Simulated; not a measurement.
BP (zinc blende, space group No. 216), r²SCAN in a plane-wave PAW code, all energies at zero smearing, with the estimated change up to a 700 eV cutoff added, with one set of potentials and settings (totals compare only within such a set). Cell of 2 atoms (1 P, 1 B): -916.688 eV.

```json
[
 {"element": "P", "reference phase": "Cmce, 4 atoms in the cell", "E (eV/atom)": "-759.1646"},
 {"element": "B", "reference phase": "R-3m, 12 atoms in the cell", "E (eV/atom)": "-156.5544"}
]
```

Formation energy per atom, worked out: (-916.688 − 1×(-759.1646) − 1×(-156.5544))/2 = -0.485 eV/atom (-47 kJ per mol of atoms), at 0 K, without zero-point energy or fitted corrections.

Measured, for comparison: ΔH_f (eV/atom) -0.60 [room temperature; 298 K; as given in Amanda Wang, Ryan Kingsbury, Matthew McDermott et al., Scientific Reports (2021), doi:10.1038/s41598-021-94550-5] against -0.48. The calculation is for a static lattice.

Space group F-43m (zinc blende). Symmetry was held in the r²SCAN relaxation. The references are the lowest solids computed at this level, not always the standard phases.

Potentials: the later of the program's two PAW sets.
